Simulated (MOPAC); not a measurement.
Input for MOPAC: AM1 on BF3 (SMILES FB(F)F), a point of a bond scan (R = 1.447 Å).

```
AM1 1SCF PRECISE CHARGE=0 THREADS=1
BF3

F      1.29931277 1    -0.63439487 1     0.06104508 1
B      0.00000000 1     0.00000000 1    -0.00000000 1
F     -1.08952367 1    -0.73571051 1    -0.05074311 1
F     -0.09166976 1     1.31243313 1    -0.00475242 1
```

Program output:

```
*******************************************************************************
 **                                                                           **
 **                              MOPAC v23.2.5                                **
 **                                                                           **
 *******************************************************************************
 ** MOPAC's Digital Object Identifier: https://doi.org/10.5281/zenodo.6511958 **
 **                                                                           **
 ** Please cite the open-source release paper for use of this MOPAC version:  **
 ** J. E. Moussa and J. J. P. Stewart (2026)                                  **
 ** MOPAC: An open-source semiempirical molecular orbital program             **
 ** J. Open Source Softw., 11(119), 8025, https://doi.org/10.21105/joss.08025 **
 *******************************************************************************

                              AM1 CALCULATION RESULTS

 *******************************************************************************
 *  AM1        - The AM1 Hamiltonian to be used
 *
 *
 *
 *                 CHARGE ON SYSTEM = 0
 *
 *
 *
 *  PRECISE    - TIGHTER CRITERIA TO BE USED
 *  1SCF       - DO 1 SCF AND THEN STOP
 *  THREADS=1  - MULTI-THREADING NOT USED
 *  T=         - A TIME OF 172800.0 SECONDS REQUESTED
 *  DUMP=N     - RESTART FILE WRITTEN EVERY 7200.0 SECONDS REQUESTED
 *******************************************************************************
AM1 1SCF PRECISE CHARGE=0 THREADS=1
 BF3

   ATOM   CHEMICAL          X               Y               Z
  NUMBER   SYMBOL      (ANGSTROMS)     (ANGSTROMS)     (ANGSTROMS)

     1       F          1.29931277  *  -0.63439487  *   0.06104508  *
     2       B          0.00000000  *   0.00000000  *  -0.00000000  *
     3       F         -1.08952367  *  -0.73571051  *  -0.05074311  *
     4       F         -0.09166976  *   1.31243313  *  -0.00475242  *



          CARTESIAN COORDINATES

    NO.       ATOM           X           Y           Z

     1         F          1.2993     -0.6344      0.0610
     2         B          0.0000      0.0000     -0.0000
     3         F         -1.0895     -0.7357     -0.0507
     4         F         -0.0917      1.3124     -0.0048

  B: (AM1): M.J.S. DEWAR ET AL, ORGANOMETALLICS, 7, 513-521 (1988)
  F: (AM1): M.J.S. DEWAR AND E. G. ZOEBISCH, THEOCHEM, 180, 1 (1988).

           Empirical Formula: F3 B  =     4 atoms



      MOLECULAR POINT GROUP   :   C2v


      RHF CALCULATION, NO. OF DOUBLY OCCUPIED LEVELS = 12


 -------------------------------------------------------------------------------
 AM1 1SCF PRECISE CHARGE=0 THREADS=1
 BF3



     1SCF WAS SPECIFIED, SO BFGS WAS NOT USED
     SCF FIELD WAS ACHIEVED


                              AM1 CALCULATION
                                                       MOPAC v23.2.5 Linux




          FINAL HEAT OF FORMATION =       -255.83842 KCAL/MOL =   -1070.42794 KJ/MOL


          COSMO AREA              =         79.80 SQUARE ANGSTROMS
          COSMO VOLUME            =         61.07 CUBIC ANGSTROMS

          IONIZATION POTENTIAL    =         14.648795 EV
          HOMO LUMO ENERGIES (EV) =        -14.649  1.257
          NO. OF FILLED LEVELS    =         12
          MOLECULAR WEIGHT        =         67.8052         POINT GROUP:  C2v

          MOLECULAR DIMENSIONS (Angstroms)

            Atom       Atom       Distance
            F     3    F     1     2.39360
            F     4    F     1     2.00403
            B     2    F     3     0.00000


          SCF CALCULATIONS        =          1





   ATOM   CHEMICAL          X               Y               Z
  NUMBER   SYMBOL      (ANGSTROMS)     (ANGSTROMS)     (ANGSTROMS)

     1       F          1.29931277  *  -0.63439487  *   0.06104508  *
     2       B          0.00000000  *   0.00000000  *  -0.00000000  *
     3       F         -1.08952367  *  -0.73571051  *  -0.05074311  *
     4       F         -0.09166976  *   1.31243313  *  -0.00475242  *

                             CARTESIAN COORDINATES

   1    F        1.299312770    -0.634394870     0.061045080
   2    B        0.000000000     0.000000000    -0.000000000
   3    F       -1.089523670    -0.735710510    -0.050743110
   4    F       -0.091669760     1.312433130    -0.004752420


           Empirical Formula: F3 B  =     4 atoms



      MOLECULAR POINT GROUP   :   C2v


                  EIGENVALUES
 -51.32282 -50.59742 -48.10953 -22.65486 -18.65440 -18.45337 -17.98635 -15.34979
 -15.26006 -14.80171 -14.75459 -14.64879   1.25651   1.47106   5.88936   6.35254


              NET ATOMIC CHARGES AND DIPOLE CONTRIBUTIONS

  ATOM NO.   TYPE          CHARGE      No. of ELECS.   s-Pop       p-Pop
    1          F          -0.192174        7.1922     1.92526     5.26691
    2          B           0.455527        2.5445     1.00009     1.54438
    3          F          -0.131676        7.1317     1.88367     5.24800
    4          F          -0.131676        7.1317     1.88367     5.24800
 DIPOLE           X         Y         Z       TOTAL
 POINT-CHG.    -0.452     0.221    -0.021     0.504
 HYBRID        -0.009     0.004    -0.000     0.010
 SUM           -0.461     0.225    -0.022     0.513


          ATOMIC ORBITAL ELECTRON POPULATIONS

     Atom    s        px        py        pz
    1  F   1.92526   1.49769   1.85873   1.91049
    2  B   1.00009   0.58826   0.58129   0.37484
    3  F   1.88367   1.59394   1.79751   1.85655
    4  F   1.88367   1.94803   1.44266   1.85731

 **********************
 *                    *
 * JOB ENDED NORMALLY *
 *                    *
 **********************




 == MOPAC DONE ==
```

The run finished.

Cost: about 0.03 core-seconds (a rough figure).
